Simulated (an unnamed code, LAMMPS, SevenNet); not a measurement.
**Elastic constant C13 of hcp Cd: levels of theory against measurement**

Reference value: 39.9 GPa (measured, temperature not stated, not corrected to a static lattice; as tabulated in Blaschke (2019), arXiv:1902.02451).

| level (code) | value (GPa) | cell (Å³/atom) | difference (%) |
|---|---|---|---|
| Lennard-Jones jacobson2022 (LAMMPS) | 32.7 | 21.27 | -18.0 |
| SevenNet-0 | 28.4 | 22.97 | -29 |
| SevenNet-l3i5 | 27.5 | 23.05 | -31 |
| LDA (unnamed code) | 43.7 | 20.06 | +9.5 |
| PBE (unnamed code) | 29.3 | 22.89 | -27 |
| PBEsol (unnamed code) | 37.6 | 21.02 | -5.8 |
| r²SCAN (unnamed code) | 32.8 | 21.98 | -17.8 |
| HSE06 (unnamed code) | 12.3 | 22.59 | -69 |

Leaving aside Lennard-Jones jacobson2022 and HSE06 (doubts noted below): The reference's temperature isn't stated, so close values are not ranked against it. Off by more than 25 %, or 35 % on the side where a correction would as a rule narrow the miss (bounds picked here): SevenNet-l3i5 (-31 %), SevenNet-0 (-29 %), PBE (-27 %).

The reference isn't brought to a static lattice, while the calculations are for one, so the differences are not the levels' errors alone.  Lennard-Jones jacobson2022: the cell has another shape than the first-principles one, perhaps another minimum in the same group. HSE06: hybrids on metals are sensitive to the k mesh, and this run used only 12×12×6 points, against 24×24×12 for the other functionals, so its low value may come from the mesh and is no verdict on the functional. Each level is taken at its own relaxed cell. Cutoffs and k meshes differ between the levels. The unnamed code's density-functional and Hartree–Fock values are scalar-relativistic unless marked +SOC, with PAW data made under PBE.

Empirical potentials (Lennard-Jones jacobson2022) are fitted to chosen data: where that held the value shown, agreement is built in, and what lay outside the fit can be far off. Machine-learned potentials (SevenNet-0, SevenNet-l3i5) are trained on DFT data: a solid inside that data is no test of them.

Differences are worked out from the printed values.

The unnamed code is an electronic-structure program.
